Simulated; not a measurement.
Question: Li2Se (anti-fluorite, Fm-3m) is relaxed with the unnamed program at the PBE level (PAW). What lattice parameters of the conventional cell result?

Answer: a = 6.006 Å.

Question: Is it a metal or does it have a gap at this level?

Answer: A gap of 2.98 eV, indirect.

Measured, for comparison: a (Å) 6.002 [temperature not stated; as given in Syrotyuk, Shved, Condensed Matter Physics (2015), arXiv:1510.06546] against 6.006. The calculation is for a static lattice.

The cell was relaxed with PBE under the symmetry of its start. Spin–orbit coupling is left out wherever it is not named.

Potentials: the later of the program's two PAW sets.
